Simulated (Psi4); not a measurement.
# OCS (carbonyl sulfide) at HF/def2-TZVP, part 2 of 2

Psi4 1.11. Earlier steps stand in the parts before.

## Step 3: The doublet cation: energy and forces at UHF/def2-TZVP

cos.inp

```
memory 2200 MB

molecule m {
  1 2
  O      0.921990     0.684410     0.582150
  C      0.096740     0.071800     0.061080
  S     -1.018720    -0.756210    -0.643230
  units angstrom
  symmetry c1
}

set basis def2-TZVP
set reference uhf
set puream true
set e_convergence 1e-09
set d_convergence 1e-08
set scf_type pk
set maxiter 100

E, wfn = gradient('hf', return_wfn=True)
oeprop(wfn, 'DIPOLE', 'MAYER_INDICES', 'QUADRUPOLE')
print_variables()
```

The run is started by

```sh
$ psi4 -i cos.inp -o cos.out -n 1
```

cos.out:

```text
Psi4 1.11 release

gradient() will perform analytic gradient computation.

   => Loading Basis Set <=

    Name: DEF2-TZVP
    Role: ORBITAL
    Keyword: BASIS

         ---------------------------------------------------------
                                   SCF
                              UHF Reference
                        1 Threads,   2098 MiB Core
         ---------------------------------------------------------

  ==> Geometry <==

    Molecular point group: c1
    Full point group: C_inf_v

    Geometry (in Angstrom), charge = 1, multiplicity = 2:

       Center              X                  Y                   Z               Mass
    ------------   -----------------  -----------------  -----------------  -----------------
         O           -0.000013849669     0.000004121931     1.675378928447    15.994914619570
         C           -0.000013849669     0.000004121931     0.523058435051    12.000000000000
         S            0.000012126843    -0.000003609185    -1.034472992261    31.972071174400

  Running in c1 symmetry.

  Rotational constants: A = ************  B =      0.20460  C =      0.20460 [cm^-1]
  Rotational constants: A = ************  B =   6133.72182  C =   6133.72182 [MHz]
  Nuclear repulsion =   79.654995893813862

  Charge       = 1
  Multiplicity = 2
  Electrons    = 29
  Nalpha       = 15
  Nbeta        = 14

  ==> Algorithm <==

  SCF Algorithm Type is PK.
  DIIS enabled.
  MOM disabled.
  Fractional occupation disabled.
  Guess Type is SAD.
  Energy threshold   = 1.00e-09
  Density threshold  = 1.00e-08
  Integral threshold = 1.00e-12

  ==> Primary Basis <==

  Basis Set: DEF2-TZVP
    Blend: DEF2-TZVP
    Number of shells: 35
    Number of basis functions: 99
    Number of Cartesian functions: 114
    Spherical Harmonics?: true
    Max angular momentum: 3

  ==> Integral Setup <==

  Using in-core PK algorithm.
   Calculation information:
      Number of atoms:                   3
      Number of AO shells:              35
      Number of primitives:             67
      Number of atomic orbitals:       114
      Number of basis functions:        99

      Integral cutoff                 1.00e-12
      Number of threads:                 1

  Performing in-core PK
  Using 24507450 doubles for integral storage.
  We computed 182851 shell quartets total.
  Whereas there are 198765 unique shell quartets.

  ==> DiskJK: Disk-Based J/K Matrices <==

    J tasked:                  Yes
    K tasked:                  Yes
    wK tasked:                  No
    Memory [MiB]:             1573
    Schwarz Cutoff:          1E-12

  Minimum eigenvalue in the overlap matrix is 7.4308669350E-04.
  Reciprocal condition number of the overlap matrix is 1.4179840027E-04.
    Using symmetric orthogonalization.

  ==> Pre-Iterations <==

  SCF Guess: Superposition of Atomic Densities via on-the-fly atomic UHF (no occupation information).

   -------------------------
    Irrep   Nso     Nmo
   -------------------------
     A         99      99
   -------------------------
    Total      99      99
   -------------------------

  ==> Iterations <==

                        Total Energy        Delta E     RMS |[F,P]|

   @UHF iter SAD:  -509.68850249774005   -5.09689e+02   0.00000e+00
   @UHF iter   1:  -509.85881403477805   -1.70312e-01   4.36794e-03 ADIIS/DIIS
   @UHF iter   2:  -509.90051155626350   -4.16975e-02   4.08187e-03 ADIIS/DIIS
   @UHF iter   3:  -509.96067451740993   -6.01630e-02   6.38844e-04 ADIIS/DIIS
   @UHF iter   4:  -509.96476036725267   -4.08585e-03   2.80903e-04 ADIIS/DIIS
   @UHF iter   5:  -509.96621165690169   -1.45129e-03   1.68046e-04 ADIIS/DIIS
   @UHF iter   6:  -509.96692949889348   -7.17842e-04   1.28861e-04 ADIIS/DIIS
   @UHF iter   7:  -509.96751807278252   -5.88574e-04   1.06792e-04 ADIIS/DIIS
   @UHF iter   8:  -509.96825235500410   -7.34282e-04   7.51725e-05 DIIS
   @UHF iter   9:  -509.96878520545897   -5.32850e-04   2.29384e-05 DIIS
   @UHF iter  10:  -509.96879544557294   -1.02401e-05   1.18826e-05 DIIS
   @UHF iter  11:  -509.96880414451590   -8.69894e-06   3.93091e-06 DIIS
   @UHF iter  12:  -509.96880447001956   -3.25504e-07   1.65838e-06 DIIS
   @UHF iter  13:  -509.96880457200911   -1.01990e-07   8.50949e-07 DIIS
   @UHF iter  14:  -509.96880459856254   -2.65534e-08   6.01037e-07 DIIS
   @UHF iter  15:  -509.96880461206302   -1.35005e-08   3.43509e-07 DIIS
   @UHF iter  16:  -509.96880461706508   -5.00205e-09   1.81224e-07 DIIS
   @UHF iter  17:  -509.96880461846092   -1.39585e-09   1.02114e-07 DIIS
   @UHF iter  18:  -509.96880461892732   -4.66400e-10   4.52244e-08 DIIS
   @UHF iter  19:  -509.96880461900810   -8.07745e-11   1.98868e-08 DIIS
   @UHF iter  20:  -509.96880461902282   -1.47224e-11   6.61397e-09 DIIS
  Energy and wave function converged.

  ==> Post-Iterations <==

   @Spin Contamination Metric:   1.456136694E-01
   @S^2 Expected:                7.500000000E-01
   @S^2 Observed:                8.956136694E-01
   @S   Expected:                5.000000000E-01
   @S   Observed:                5.000000000E-01

    Orbital Energies [Eh]
    ---------------------

    Alpha Occupied:

       1A    -92.343190     2A    -20.991957     3A    -11.700914
       4A     -9.345237     5A     -7.038709     6A     -7.023353
       7A     -7.020501     8A     -1.827733     9A     -1.426751
      10A     -1.081576    11A     -0.992070    12A     -0.960901
      13A     -0.948906    14A     -0.796279    15A     -0.737250

    Alpha Virtual:

      16A     -0.164808    17A     -0.153584    18A     -0.079131
      19A     -0.037400    20A      0.042477    21A      0.089844
      22A      0.099224    23A      0.181654    24A      0.183016
      25A      0.185156    26A      0.197027    27A      0.200449
      28A      0.321703    29A      0.350394    30A      0.377233
      31A      0.454319    32A      0.463353    33A      0.476878
      34A      0.576992    35A      0.577189    36A      0.638921
      37A      0.755957    38A      0.850224    39A      1.032387
      40A      1.049503    41A      1.153575    42A      1.339808
      43A      1.391515    44A      1.394924    45A      1.413125
      46A      1.413692    47A      1.432014    48A      1.432203
      49A      1.443883    50A      1.471495    51A      1.522142
      52A      1.579327    53A      1.579415    54A      1.739081
      55A      1.742443    56A      1.745995    57A      1.775935
      58A      1.798017    59A      1.959054    60A      1.981851
      61A      2.259343    62A      2.284865    63A      2.309060
      64A      2.339931    65A      2.608618    66A      2.608619
      67A      2.676904    68A      2.918989    69A      2.919085
      70A      2.935729    71A      2.950441    72A      2.999348
      73A      2.999488    74A      3.096440    75A      3.252758
      76A      3.271048    77A      3.421893    78A      3.849907
      79A      3.859722    80A      4.005442    81A      4.839512
      82A      5.215863    83A      5.215864    84A      5.628201
      85A      5.628204    86A      6.424002    87A      6.424219
      88A      6.510202    89A      6.530762    90A      6.676140
      91A      6.908162    92A      6.932949    93A      7.297695
      94A      9.201014    95A      9.229440    96A      9.730805
      97A     20.966525    98A     23.446334    99A     45.017637

    Beta Occupied:

       1A    -92.333434     2A    -20.966493     3A    -11.714167
       4A     -9.335529     5A     -7.017860     6A     -7.014678
       7A     -6.999012     8A     -1.772187     9A     -1.368717
      10A     -1.050303    11A     -0.941730    12A     -0.922858
      13A     -0.872802    14A     -0.708895

    Beta Virtual:

      15A     -0.324506    16A     -0.160339    17A     -0.102194
      18A     -0.074038    19A     -0.024602    20A      0.045864
      21A      0.093322    22A      0.097561    23A      0.197354
      24A      0.202039    25A      0.220070    26A      0.240876
      27A      0.243245    28A      0.323441    29A      0.380940
      30A      0.404192    31A      0.459457    32A      0.481045
      33A      0.494175    34A      0.567318    35A      0.567780
      36A      0.651263    37A      0.763750    38A      0.859114
      39A      1.050196    40A      1.055690    41A      1.156482
      42A      1.341656    43A      1.359704    44A      1.379108
      45A      1.445511    46A      1.445547    47A      1.464704
      48A      1.464788    49A      1.476145    50A      1.477017
      51A      1.527341    52A      1.620086    53A      1.620089
      54A      1.773149    55A      1.773226    56A      1.781564
      57A      1.789670    58A      1.804820    59A      1.987254
      60A      1.990230    61A      2.291547    62A      2.296344
      63A      2.313876    64A      2.345896    65A      2.590880
      66A      2.590880    67A      2.682405    68A      2.889103
      69A      2.889119    70A      2.954160    71A      2.961225
      72A      2.994681    73A      2.994693    74A      3.113608
      75A      3.275228    76A      3.278544    77A      3.421950
      78A      3.851327    79A      3.857637    80A      4.003653
      81A      4.851881    82A      5.248456    83A      5.248456
      84A      5.650892    85A      5.650895    86A      6.480276
      87A      6.480285    88A      6.537474    89A      6.539466
      90A      6.693163    91A      6.944767    92A      6.947064
      93A      7.312569    94A      9.234724    95A      9.237023
      96A      9.736072    97A     20.977898    98A     23.439050
      99A     45.032141

    Final Occupation by Irrep:
              A
    DOCC [    14 ]
    SOCC [     1 ]
    NA   [    15 ]
    NB   [    14 ]

  @UHF Final Energy:  -509.96880461902282

   => Energetics <=

    Nuclear Repulsion Energy =             79.6549958938138616
    One-Electron Energy =                -851.9936101019359285
    Two-Electron Energy =                 262.3698095890992477
    Total Energy =                       -509.9688046190228192

  UHF NO Occupations:
  HONO-2 :   13  A 1.9949182
  HONO-1 :   14  A 1.9345900
  HONO-0 :   15  A 1.0000000
  LUNO+0 :   16  A 0.0654100
  LUNO+1 :   17  A 0.0050818
  LUNO+2 :   18  A 0.0025539
  LUNO+3 :   19  A 0.0010083

Computation Completed

Properties will be evaluated at   0.000000,   0.000000,   0.000000 [a0]

Properties computed using the SCF density matrix

 Multipole Moments:

 ------------------------------------------------------------------------------------
     Multipole            Electronic (a.u.)      Nuclear  (a.u.)        Total (a.u.)
 ------------------------------------------------------------------------------------

 L = 1.  Multiply by 2.5417464519 to convert [e a0] to [Debye]
 Dipole X            :         -0.0000005            0.0000003           -0.0000002
 Dipole Y            :         -0.0000002           -0.0000001           -0.0000003
 Dipole Z            :         -0.6243670           -0.0192484           -0.6436154
 Magnitude           :                                                    0.6436154

 ------------------------------------------------------------------------------------

	total time  =          4 seconds =       0.07 minutes

         ------------------------------------------------------------
                                   SCF GRAD
         ------------------------------------------------------------

  ==> Geometry <==

    Molecular point group: c1
    Full point group: C_inf_v

    Geometry (in Angstrom), charge = 1, multiplicity = 2:

       Center              X                  Y                   Z               Mass
    ------------   -----------------  -----------------  -----------------  -----------------
         O           -0.000013849669     0.000004121931     1.675378928447    15.994914619570
         C           -0.000013849669     0.000004121931     0.523058435051    12.000000000000
         S            0.000012126843    -0.000003609185    -1.034472992261    31.972071174400

  Nuclear repulsion =   79.654995893813862

  ==> Basis Set <==

  Basis Set: DEF2-TZVP
    Blend: DEF2-TZVP
    Number of shells: 35
    Number of basis functions: 99
    Number of Cartesian functions: 114
    Spherical Harmonics?: true
    Max angular momentum: 3

  ==> DirectJKGrad: Integral-Direct SCF Gradients <==

    Gradient:                    1
    J tasked:                  Yes
    K tasked:                  Yes
    wK tasked:                  No
    Integrals threads:           1
    Schwarz Cutoff:          1E-12

  -Total Gradient:
     Atom            X                  Y                   Z
    ------   -----------------  -----------------  -----------------
       1        0.000000869488    -0.000000483712     0.079004887725
       2       -0.000000824559     0.000000636757    -0.120269241121
       3       -0.000000044930    -0.000000153045     0.041264353399

	total time  =          5 seconds =       0.08 minutes

Properties will be evaluated at   0.000000,   0.000000,   0.000000 [a0]
OEProp: No title given, name of density matrix used for the following properties is 'SCF alpha density'

 Multipole Moments:

 ------------------------------------------------------------------------------------
     Multipole            Electronic (a.u.)      Nuclear  (a.u.)        Total (a.u.)
 ------------------------------------------------------------------------------------

 L = 1.  Multiply by 2.5417464519 to convert [e a0] to [Debye]
 Dipole X            :         -0.0000005            0.0000003           -0.0000002
 Dipole Y            :         -0.0000002           -0.0000001           -0.0000003
 Dipole Z            :         -0.6243670           -0.0192484           -0.6436154
 Magnitude           :                                                    0.6436154

 L = 2.  Multiply by 1.3450342976 to convert [e a0^2] to [Debye ang]
 Quadrupole XX       :        -14.2677348            0.0000000          -14.2677348
 Quadrupole XY       :          0.6180862           -0.0000000            0.6180862
 Quadrupole XZ       :          0.0014727           -0.0015349           -0.0000621
 Quadrupole YY       :        -15.0703983            0.0000000          -15.0703983
 Quadrupole YZ       :         -0.0004226            0.0004568            0.0000342
 Quadrupole ZZ       :       -158.0008696          147.1951753          -10.8056942
 Traceless XX        :         48.1785994          -49.0650584           -0.8864590
 Traceless YY        :         47.3759359          -49.0650584           -1.6891225
 Traceless ZZ        :        -95.5545353           98.1301169            2.5755816

 ------------------------------------------------------------------------------------

  Mayer Bond Indices:

  Total Bond Index:
  Irrep: 1 Size: 3 x 3

                 1                   2                   3

    1     0.00000000000000     2.16993510834077     0.12427012971999
    2     2.16993510834077     0.00000000000000     1.66413960312494
    3     0.12427012971999     1.66413960312494     0.00000000000000

  Alpha Contribution:
  Irrep: 1 Size: 3 x 3

                 1                   2                   3

    1     0.00000000000000     0.96189800335364     0.04418133278176
    2     0.96189800335364     0.00000000000000     0.89459403363306
    3     0.04418133278176     0.89459403363306     0.00000000000000

  Beta Contribution:
  Irrep: 1 Size: 3 x 3

                 1                   2                   3

    1     0.00000000000000     1.20803710498713     0.08008879693823
    2     1.20803710498713     0.00000000000000     0.76954556949187
    3     0.08008879693823     0.76954556949187     0.00000000000000

  Atomic Valences:

 #  #
 Irrep: 1
      1:    2.294205238060758
      2:    3.834074711465713
      3:    1.788409732844925

  Variable Map:
  ----------------------------------------------------------------------------
  "CURRENT ENERGY"           =>    -509.968804619023
  "CURRENT REFERENCE ENERGY" =>    -509.968804619023
  "DD SOLVATION ENERGY"      =>       0.000000000000
  "HF KINETIC ENERGY"        =>     509.904714579533
  "HF POTENTIAL ENERGY"      =>   -1019.873519198556
  "HF TOTAL ENERGY"          =>    -509.968804619023
  "HF VIRIAL RATIO"          =>       2.000125690227
  "NUCLEAR REPULSION ENERGY" =>      79.654995893814
  "ONE-ELECTRON ENERGY"      =>    -851.993610101936
  "PCM POLARIZATION ENERGY"  =>       0.000000000000
  "PE ENERGY"                =>       0.000000000000
  "SCF ITERATION ENERGY"     =>    -509.968804619023
  "SCF ITERATIONS"           =>      20.000000000000
  "SCF TOTAL ENERGY"         =>    -509.968804619023
  "TWO-ELECTRON ENERGY"      =>     262.369809589099

  Array Variable Map:
  ----------------------------------------------------------------------------
  "CURRENT DIPOLE"           =>      -0.000000210710 ... -0.643615447925 1 by 3
  "CURRENT GRADIENT"         =>       0.000000869488 ... 0.041264353399 3 by 3
  "DIPOLE"                   =>      -0.000000210710 ... -0.643615447925 1 by 3
  "HF TOTAL GRADIENT"        =>       0.000000869488 ... 0.041264353399 3 by 3
  "QUADRUPOLE"               =>     -14.267734819201 ... -10.805694248720 1 by 6
  "SCF DIPOLE"               =>      -0.000000210710 ... -0.643615447925 1 by 3
  "SCF TOTAL ENERGIES"       =>    -509.688502497740 ... -509.968804619023 1 by 21
  "SCF TOTAL GRADIENT"       =>       0.000000869488 ... 0.041264353399 3 by 3

    Psi4 run time: 0:00:08.72
```

Wall time 9.6 s (1 thread of Intel Xeon 6975P-C (Granite Rapids), shared host); peak memory 0.39 GiB.

## Step 4: Outcome

What follows sums up all 2 parts.

Level: HF/def2-TZVP.

| quantity | value |
| --- | --- |
| singlet OCS: total energy | -510.34022 Eh |
| singlet OCS: dipole moment | 0.73 D |
| singlet OCS: HOMO energy | -11.43 eV |
| singlet OCS: LUMO energy | 3.11 eV |
| singlet OCS: HOMO–LUMO gap | 14.54 eV |
| doublet cation: total energy | -509.96880 Eh |
| doublet cation: HOMO energy (highest over α and β) | -19.29 eV |
| doublet cation: LUMO energy (lowest over α and β) | -8.83 eV |
| doublet cation: ⟨S²⟩ | 0.896 |
| doublet cation: largest force on an atom | 6.184 eV/Å |
| vertical ionisation energy (to the doublet cation) | 10.107 eV |

Removing an electron at fixed nuclei costs 10.11 eV (233 kcal/mol). The negative HOMO energy of the first species, 11.43 eV, lies 1.33 eV above that difference. At HF/def2-TZVP: Experiment gives 0.71 D for the dipole moment (NIST CCCBDB), so the computed value is 0.02 D (2.2 %) too high. ⟨S²⟩ (doublet cation) is 0.90 where a pure doublet has 0.75: the reference is spin-contaminated.
